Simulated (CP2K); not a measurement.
**PBE/aug-cc-pVTZ run of PH3 (phosphine)**

What is the energy change on altering one bond length of PH3 (phosphine) at PBE/aug-cc-pVTZ? 

The calculation is run with CP2K 2026.2.

1 further run of the same task is left out (it didn't finish).

**What was measured.**

From NIST CCCBDB, for the gas: dipole moment 0.58 D.

The results are compared with them further down.

### 1 The molecule

PH3: 4 atoms, total charge 0, spin state singlet. SMILES: `P`. The coordinates come from a PBE0-D4/def2-TZVP relaxation.

Bond lengths: P1–H2 1.420 Å, P1–H3 1.420 Å, P1–H4 1.420 Å. Angles: H2–P1–H3 93.1°, H2–P1–H4 93.1°, H3–P1–H4 93.1°.

### 2 A single-point energy at PBE/aug-cc-pVTZ

mol.inp reads:

```
&GLOBAL
    PROJECT_NAME mol
    RUN_TYPE ENERGY
    PRINT_LEVEL MEDIUM
&END

&FORCE_EVAL
    METHOD Quickstep
    &DFT
        BASIS_SET_FILE_NAME ./aug_cc_pvtz.basis
        POTENTIAL_FILE_NAME POTENTIAL
        &QS
            METHOD GAPW
            EPS_DEFAULT 1.0E-10
        &END
        &MGRID
            CUTOFF 280
            REL_CUTOFF 50
            NGRIDS 4
        &END
        &POISSON
            PERIODIC NONE
            POISSON_SOLVER MULTIPOLE
        &END
        &SCF
            SCF_GUESS ATOMIC
            EPS_SCF 1.0E-06
            MAX_SCF 50
            &OT
                MINIMIZER DIIS
                PRECONDITIONER FULL_ALL
            &END
            &OUTER_SCF
                EPS_SCF 1.0E-06
                MAX_SCF 10
            &END
        &END
        &XC
            &XC_FUNCTIONAL
                &GGA_X_PBE
                &END
                &GGA_C_PBE
                &END
            &END
        &END
        &PRINT
            &MOMENTS
                PERIODIC F
                REFERENCE COM
                MAX_MOMENT 1
            &END
            &MO_CUBES
                NLUMO 1
                NHOMO -1
                WRITE_CUBE F
            &END
            &LOWDIN ON
            &END
            &HIRSHFELD OFF
            &END
        &END
    &END
    &SUBSYS
        &CELL
            ABC 10.2 10.3 10.3
            PERIODIC NONE
        &END
        &COORD
            P      0.346000    -0.326500    -0.332800
            H      0.630900    -0.034000     1.027000
            H     -1.005500    -0.663000    -0.057200
            H      0.028700     1.023500    -0.636900
        &END
        &TOPOLOGY
            &CENTER_COORDINATES
            &END
        &END
        &KIND P
            BASIS_SET aug-cc-pVTZ
            POTENTIAL ALL
            LEBEDEV_GRID 194
            RADIAL_GRID 100
        &END
        &KIND H
            BASIS_SET aug-cc-pVTZ
            POTENTIAL ALL
            LEBEDEV_GRID 194
            RADIAL_GRID 100
        &END
    &END
&END
```

The run is started by

```console
$ OMP_NUM_THREADS=1 cp2k.psmp mol.inp > mol.out
```

What it wrote:

```text
CP2K| version string:                                       CP2K version 2026.2
[...]
 GLOBAL| Method name                                                        CP2K
[...]
 GLOBAL| Run type                                                         ENERGY
[...]
 DFT| Spin restricted Kohn-Sham (RKS) calculation                            RKS
 DFT| Multiplicity                                                             1
[...]
 DFT| Charge                                                                   0
[...]
 FUNCTIONAL| GGA_X_PBE:
[...]
 FUNCTIONAL| GGA_C_PBE:
[...]
 QS| Method:                                                                GAPW
[...]
 QS| Density cutoff [a.u.]:                                                140.0
[...]
 QS| Relative density cutoff [a.u.]:                                        25.0
[...]
                             - Atoms:                                          4
[...]
                             - Spherical basis functions:                    119
[...]
 Number of electrons:                                                         18
[...]
     1 OT DIIS     0.15E+00    2.0     0.40013813      -321.7798745859 -3.22E+02
[...]
    50 OT DIIS     0.15E+00    1.9     0.00000080      -342.9866305307 -9.25E-10
  *** SCF run converged in    50 steps ***
[...]
  Overlap energy of the core charge distribution:               0.00000025770792
  Self energy of the core charge distribution:               -151.83916175828861
  Core Hamiltonian energy:                                   -192.22746046868414
  Hartree energy:                                              33.11502930367701
  Exchange-correlation energy:                                 -3.83102290022195
[...]
                     Mulliken Population Analysis
 #  Atom  Element  Kind  Atomic population                           Net charge
       1     P        1         15.131492                             -0.131492
       2     H        2          0.956253                              0.043747
       3     H        2          0.956082                              0.043918
       4     H        2          0.956173                              0.043827
 # Total charge                             18.000000                 -0.000000
[...]
  Dipole moment [Debye]
    X= -0.3884145E+00 Y=  0.3660721E+00 Z=  0.3727126E+00  Total=      0.6509911
[...]
 WARNING : did not converge in ot_eigensolver
 number of iterations          299  exceeded maximum
 current gradient / target gradient   1.7580147179313964E-004  /    1.0000000000000001E-005
[...]
 HOMO - LUMO gap [eV] :    6.082222
 ENERGY| Total FORCE_EVAL ( QS ) energy [hartree]           -342.986630530683158
[...]
```

Run time: 1.8 min. Hardware: 1 thread of Intel Xeon Platinum 8259CL at 2.50GHz (Skylake/Cascade Lake), shared host; peak memory 0.66 GiB.

### 3 The distorted shape, same level

gas.inp reads:

```
&FORCE_EVAL
 METHOD QUICKSTEP
 &DFT
  BASIS_SET_FILE_NAME ./aug_cc_pvtz.basis
  POTENTIAL_FILE_NAME POTENTIAL
  &QS
   METHOD GAPW
   EPS_DEFAULT 1.0E-10
  &END QS
  # real-space grids
  &MGRID
   CUTOFF 280
   REL_CUTOFF 50
   NGRIDS 4
  &END MGRID
  # no periodic images
  &POISSON
   PERIODIC NONE
   POISSON_SOLVER MULTIPOLE
  &END POISSON
  &SCF
   SCF_GUESS ATOMIC
   EPS_SCF 1.0E-06
   MAX_SCF 30
   &OT
    MINIMIZER DIIS
    PRECONDITIONER FULL_ALL
   &END OT
   &OUTER_SCF
    EPS_SCF 1.0E-06
    MAX_SCF 5
   &END OUTER_SCF
  &END SCF
  # exchange and correlation
  &XC
   &XC_FUNCTIONAL
    &GGA_X_PBE
    &END GGA_X_PBE
    &GGA_C_PBE
    &END GGA_C_PBE
   &END XC_FUNCTIONAL
  &END XC
  # extra output
  &PRINT
   &MOMENTS
    PERIODIC F
    REFERENCE COM
    MAX_MOMENT 1
   &END MOMENTS
   &MO_CUBES
    NLUMO 1
    NHOMO -1
    WRITE_CUBE F
   &END MO_CUBES
   &LOWDIN ON
   &END LOWDIN
   &HIRSHFELD OFF
   &END HIRSHFELD
  &END PRINT
 &END DFT
 &SUBSYS
  &CELL
   ABC 10.2 11 10.4
   PERIODIC NONE
  &END CELL
  &COORD
   UNIT bohr
   P      0.9536465    -1.8925475    -0.3415718
   H      1.4920295    -1.3398026     2.2280778
   H     -1.6003183    -2.5284403     0.1792367
   H      0.0542351     1.9341347    -1.2035666
  &END COORD
  &TOPOLOGY
   &CENTER_COORDINATES
   &END CENTER_COORDINATES
  &END TOPOLOGY
  &KIND P
   BASIS_SET aug-cc-pVTZ
   POTENTIAL ALL
   LEBEDEV_GRID 194
   RADIAL_GRID 100
  &END KIND
  &KIND H
   BASIS_SET aug-cc-pVTZ
   POTENTIAL ALL
   LEBEDEV_GRID 194
   RADIAL_GRID 100
  &END KIND
 &END SUBSYS
&END FORCE_EVAL
&GLOBAL
 PROJECT_NAME gas
 RUN_TYPE ENERGY
 PRINT_LEVEL MEDIUM
&END GLOBAL
```

The run is started by

```console
$ OMP_NUM_THREADS=1 cp2k.psmp -i gas.inp -o gas.out
```

What it wrote:

```text
CP2K| version string:                                       CP2K version 2026.2
[...]
 GLOBAL| Method name                                                        CP2K
[...]
 GLOBAL| Run type                                                         ENERGY
[...]
 DFT| Spin restricted Kohn-Sham (RKS) calculation                            RKS
 DFT| Multiplicity                                                             1
[...]
 DFT| Charge                                                                   0
[...]
 FUNCTIONAL| GGA_X_PBE:
[...]
 FUNCTIONAL| GGA_C_PBE:
[...]
 QS| Method:                                                                GAPW
[...]
 QS| Density cutoff [a.u.]:                                                140.0
[...]
 QS| Relative density cutoff [a.u.]:                                        25.0
[...]
                             - Atoms:                                          4
[...]
                             - Spherical basis functions:                    119
[...]
 Number of electrons:                                                         18
[...]
     1 OT DIIS     0.15E+00    2.3     0.49060761      -311.1970860176 -3.11E+02
[...]
    12 OT DIIS     0.15E+00    2.1     0.00000061      -342.9192717127 -4.63E-10
  *** SCF run converged in    12 steps ***
[...]
  Overlap energy of the core charge distribution:               0.00000017175520
  Self energy of the core charge distribution:               -151.83916175828861
  Core Hamiltonian energy:                                   -192.44307366972538
  Hartree energy:                                              33.32330155161026
  Exchange-correlation energy:                                 -3.71879450707574
[...]
                     Mulliken Population Analysis
 #  Atom  Element  Kind  Atomic population                           Net charge
       1     P        1         15.099196                             -0.099196
       2     H        2          0.956728                              0.043272
       3     H        2          0.956735                              0.043265
       4     H        2          0.987341                              0.012659
 # Total charge                             18.000000                  0.000000
[...]
  Dipole moment [Debye]
    X= -0.2327263E+00 Y= -0.4257400E+00 Z=  0.5974251E+00  Total=      0.7696316
[...]
 WARNING : did not converge in ot_eigensolver
 number of iterations          299  exceeded maximum
 current gradient / target gradient   2.6497827624397414E-005  /    1.0000000000000001E-005
[...]
 HOMO - LUMO gap [eV] :    3.739343
 ENERGY| Total FORCE_EVAL ( QS ) energy [hartree]           -342.919271712659452
[...]
```

Run time: 96 s. Hardware: 1 thread of Intel Xeon Platinum 8259CL at 2.50GHz (Skylake/Cascade Lake), shared host; peak memory 0.71 GiB.

### 4 Outcome

At PBE/aug-cc-pVTZ:

| quantity | value |
| --- | --- |
| first shape: total energy | -342.98663 Eh |
| first shape: dipole moment | 0.65 D |
| first shape: HOMO energy | -6.71 eV |
| first shape: LUMO energy | -0.63 eV |
| first shape: HOMO–LUMO gap | 6.08 eV |
| distorted shape: total energy | -342.91927 Eh |
| distorted shape: dipole moment | 0.77 D |
| distorted shape: HOMO energy | -6.86 eV |
| distorted shape: LUMO energy | -3.12 eV |
| distorted shape: HOMO–LUMO gap | 3.74 eV |
| energy change with the P1–H4 bond stretched from 1.420 to 2.130 Å | 1.833 eV |

In words: One bond (distorted shape) is far stretched, which a spin-restricted single reference describes badly; a broken-symmetry solution may lie lower. With the P1–H4 bond stretched from 1.420 to 2.130 Å the energy rises by 1.83 eV (177 kJ/mol). The first shape isn't relaxed at this level, so the change isn't measured from a minimum. A restricted reference can't describe the breaking bond well at this length. Experiment gives 0.58 D for the dipole moment (NIST CCCBDB), so the computed value is 0.07 D (12 %) too high.
